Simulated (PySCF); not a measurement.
# HF/6-31G(d) (spherical functions) run of C2H5F (SMILES CCF)

We compute the polarisability of C2H5F. 

The results are computed with PySCF 2.14.0.

5 further runs of the same task are left out: 3 that didn't finish, 2 set aside as unsound or not needed.

**What was measured.**

NIST CCCBDB quotes, for the gas: dipole moment 1.96 D; mean polarisability 28.1 bohr³.

The results are compared with them further down.

## 1. The structure to begin with

The species is C2H5F (8 atoms), meant as a singlet with charge 0. SMILES: `CCF`. The coordinates come from a PBE0-D4/def2-TZVP relaxation.

Bond lengths: C1–C2 1.504 Å, C2–F3 1.386 Å, C1–H4 1.093 Å, C1–H5 1.092 Å, C1–H6 1.091 Å, C2–H7 1.094 Å, C2–H8 1.094 Å. Some angles: C1–C2–F3 110.1°, C1–C2–H7 111.6°, C1–C2–H8 111.6°, F3–C2–H7 107.4°, F3–C2–H8 107.4°, C2–C1–H4 109.9°, C2–C1–H5 110.8°, C2–C1–H6 110.8°, H7–C2–H8 108.6°, H4–C1–H5 108.4°.

## 2. The polarisability at HF/6-31G(d) (spherical functions)

Contents of run.py:

```python
# CCF
import numpy
from pyscf import gto, scf
from pyscf.prop.polarizability import rhf

system = gto.M(
    atom=[
    ('C', (-0.431700, 0.566900, -0.264600)),
    ('C', (0.378400, -0.599100, 0.230500)),
    ('F', (1.663300, -0.186400, 0.546500)),
    ('H', (-1.443900, 0.237400, -0.512600)),
    ('H', (0.018600, 0.998500, -1.160400)),
    ('H', (-0.500300, 1.343000, 0.499800)),
    ('H', (0.464000, -1.381500, -0.529800)),
    ('H', (-0.056300, -1.036000, 1.134800)),
],
    verbose=4,
    max_memory=40,
    spin=0,
    basis='6-31g*',
    charge=0,
)

mf = scf.RHF(system)
mf.max_cycle = 60
mf.direct_scf_tol = 1e-08
mf.conv_tol = 1e-08
mf.kernel()

e_tot = mf.e_tot
print('E = %.10f Eh' % e_tot)
pol = rhf.Polarizability(mf)
alpha = pol.polarizability()
print('isotropic polarizability %.4f bohr^3' % (numpy.trace(alpha) / 3))
alpha_w = pol.polarizability_with_freq(freq=0.0774)
beta = pol.hyper_polarizability()
```

Command:

```sh
OMP_NUM_THREADS=1 python run.py
```

The log of the run:

```text
PySCF version 2.14.0

[INPUT] num. atoms = 8
[INPUT] num. electrons = 26
[INPUT] charge = 0
[INPUT] spin (= nelec alpha-beta = 2S) = 0
[INPUT] symmetry False subgroup None
[INPUT] Mole.unit = angstrom
[INPUT] Symbol           X                Y                Z      unit          X                Y                Z       unit  Magmom
[INPUT]  1 C     -0.431700000000   0.566900000000  -0.264600000000 AA   -0.815794767975   1.071285740016  -0.500021532560 Bohr   0.0
[INPUT]  2 C      0.378400000000  -0.599100000000   0.230500000000 AA    0.715072365535  -1.132134921227   0.435581871712 Bohr   0.0
[INPUT]  3 F      1.663300000000  -0.186400000000   0.546500000000 AA    3.143181462989  -0.352244949619   1.032735327075 Bohr   0.0
[INPUT]  4 H     -1.443900000000   0.237400000000  -0.512600000000 AA   -2.728575551259   0.448620981972  -0.968673611452 Bohr   0.0
[INPUT]  5 H      0.018600000000   0.998500000000  -1.160400000000 AA    0.035148905917   1.886891535378  -2.192838194945 Bohr   0.0
[INPUT]  6 H     -0.500300000000   1.343000000000   0.499800000000 AA   -0.945429980120   2.537902185291   0.944485117058 Bohr   0.0
[INPUT]  7 H      0.464000000000  -1.381500000000  -0.529800000000 AA    0.876832921798  -2.610656641087  -1.001176900795 Bohr   0.0
[INPUT]  8 H     -0.056300000000  -1.036000000000   1.134800000000 AA   -0.106391580813  -1.957756265049   2.144461206156 Bohr   0.0

nuclear repulsion = 79.4159691566284
number of shells = 28
number of NR pGTOs = 101
number of NR cGTOs = 52
basis = 6-31g*
ecp = {}

******** <class 'pyscf.scf.hf.RHF'> ********
method = RHF
initial guess = minao
damping factor = 0
level_shift factor = 0
DIIS = <class 'pyscf.scf.diis.CDIIS'>
diis_start_cycle = 1
diis_space = 8
diis_damp = 0
SCF conv_tol = 1e-08
SCF conv_tol_grad = None
SCF max_cycles = 60
direct_scf = True
direct_scf_tol = 1e-08
Set gradient conv threshold to 0.0001
Initial guess from minao.
init E= -178.252062433154
  HOMO = -0.360988154392013  LUMO = 0.180465032453037  gap/eV = 14.73369
cycle= 1 E= -178.012832095273  delta_E= 0.239  |g|= 0.519  |ddm|= 2.13
  HOMO = -0.48141235344822  LUMO = 0.21616701566883  gap/eV = 18.98210
cycle= 2 E= -178.059950126857  delta_E= -0.0471  |g|= 0.296  |ddm|= 0.474
  HOMO = -0.49186493021358  LUMO = 0.237094148350864  gap/eV = 19.83599
cycle= 3 E= -178.074490521902  delta_E= -0.0145  |g|= 0.0408  |ddm|= 0.186
  HOMO = -0.488679484703985  LUMO = 0.241396610643179  gap/eV = 19.86638
cycle= 4 E= -178.075046750003  delta_E= -0.000556  |g|= 0.00817  |ddm|= 0.0432
  HOMO = -0.490880964858738  LUMO = 0.240882553585485  gap/eV = 19.91230
cycle= 5 E= -178.075069504855  delta_E= -2.28e-05  |g|= 0.00238  |ddm|= 0.0117
  HOMO = -0.490669779048141  LUMO = 0.240923445951926  gap/eV = 19.90767
cycle= 6 E= -178.075072212392  delta_E= -2.71e-06  |g|= 0.000657  |ddm|= 0.00428
  HOMO = -0.490711993414  LUMO = 0.240940094600573  gap/eV = 19.90927
cycle= 7 E= -178.075072429075  delta_E= -2.17e-07  |g|= 0.000127  |ddm|= 0.00129
  HOMO = -0.490703891294384  LUMO = 0.240946764908634  gap/eV = 19.90923
cycle= 8 E= -178.075072484542  delta_E= -5.55e-08  |g|= 1.42e-05  |ddm|= 0.00024
  HOMO = -0.490702702325334  LUMO = 0.240947050770327  gap/eV = 19.90920
cycle= 9 E= -178.07507250713  delta_E= -2.26e-08  |g|= 3.05e-06  |ddm|= 3.25e-05
  HOMO = -0.490702825946163  LUMO = 0.240946983312581  gap/eV = 19.90921
cycle= 10 E= -178.075072419663  delta_E= 8.75e-08  |g|= 8.37e-07  |ddm|= 8.66e-06
  HOMO = -0.490702865737052  LUMO = 0.240947081914042  gap/eV = 19.90921
cycle= 11 E= -178.075072443724  delta_E= -2.41e-08  |g|= 1.43e-06  |ddm|= 2.12e-06
  HOMO = -0.490702865343903  LUMO = 0.240947078107641  gap/eV = 19.90921
cycle= 12 E= -178.075071981114  delta_E= 4.63e-07  |g|= 1.64e-06  |ddm|= 1.81e-07
  HOMO = -0.490702863668988  LUMO = 0.240947078962684  gap/eV = 19.90921
cycle= 13 E= -178.075071734909  delta_E= 2.46e-07  |g|= 1.83e-06  |ddm|= 1.14e-07
  HOMO = -0.49070288872258  LUMO = 0.240947496374636  gap/eV = 19.90922
cycle= 14 E= -178.075071560307  delta_E= 1.75e-07  |g|= 1.73e-06  |ddm|= 1.01e-06
  HOMO = -0.490702913363398  LUMO = 0.240947402981226  gap/eV = 19.90922
cycle= 15 E= -178.075071578031  delta_E= -1.77e-08  |g|= 1.56e-06  |ddm|= 1.13e-06
  HOMO = -0.490702924120967  LUMO = 0.240947419629931  gap/eV = 19.90922
cycle= 16 E= -178.075071648471  delta_E= -7.04e-08  |g|= 1.22e-06  |ddm|= 9.43e-07
  HOMO = -0.490702919437628  LUMO = 0.240947375835086  gap/eV = 19.90922
cycle= 17 E= -178.075071770991  delta_E= -1.23e-07  |g|= 1.03e-06  |ddm|= 7.31e-07
  HOMO = -0.490702921485632  LUMO = 0.240947372798725  gap/eV = 19.90922
cycle= 18 E= -178.075071715056  delta_E= 5.59e-08  |g|= 1.16e-06  |ddm|= 1.39e-07
  HOMO = -0.490702941074401  LUMO = 0.240947309104538  gap/eV = 19.90922
cycle= 19 E= -178.075071475388  delta_E= 2.4e-07  |g|= 1.47e-06  |ddm|= 9.64e-07
  HOMO = -0.490702939505293  LUMO = 0.240947274023998  gap/eV = 19.90922
cycle= 20 E= -178.075071345521  delta_E= 1.3e-07  |g|= 1.54e-06  |ddm|= 5.1e-07
  HOMO = -0.490702851214698  LUMO = 0.240946363571113  gap/eV = 19.90919
cycle= 21 E= -178.075071566482  delta_E= -2.21e-07  |g|= 1.25e-06  |ddm|= 3.3e-06
  HOMO = -0.490702861423929  LUMO = 0.240946333257992  gap/eV = 19.90919
cycle= 22 E= -178.075071263138  delta_E= 3.03e-07  |g|= 1.26e-06  |ddm|= 1.55e-06
  HOMO = -0.49070284979563  LUMO = 0.240946380329259  gap/eV = 19.90919
cycle= 23 E= -178.075071245935  delta_E= 1.72e-08  |g|= 1.48e-06  |ddm|= 9.25e-07
  HOMO = -0.490702847526455  LUMO = 0.240946349889436  gap/eV = 19.90919
cycle= 24 E= -178.075071241046  delta_E= 4.89e-09  |g|= 1.94e-06  |ddm|= 1.18e-06
  HOMO = -0.490702817785826  LUMO = 0.240946098889178  gap/eV = 19.90918
Extra cycle  E= -178.075071217476  delta_E= 2.36e-08  |g|= 1.1e-06  |ddm|= 8.72e-06
converged SCF energy = -178.075071217476
E = -178.0750712175 Eh
Isotropic polarizability 22.26374046
Polarizability anisotropy 0.362161991602
isotropic polarizability 22.2637 bohr^3
```

Wall time 22 s (1 thread of Arm Neoverse V1, shared host); peak memory 0.11 GiB.

## 3. Outcome

Level: HF/6-31G* (spherical functions).

```
                            quantity          value
                        total energy  -178.07507 Eh
                       dipole moment         2.04 D
                         HOMO energy      -13.35 eV
                         LUMO energy        6.56 eV
                       HOMO–LUMO gap       19.91 eV
          mean static polarisability     22.3 bohr³
mean polarisability at ω = 0.0774 Eh     22.6 bohr³
```

Mulliken charges run from -0.54 on C1 to +0.18 on H6; they depend strongly on the basis. Experiment gives 1.96 D for the dipole moment (NIST CCCBDB), so the computed value is 0.08 D (4 %) too high. Experiment gives 28.1 bohr³ for the mean polarisability (NIST CCCBDB), so the computed value is 5.8 bohr³ (21 %) too low.
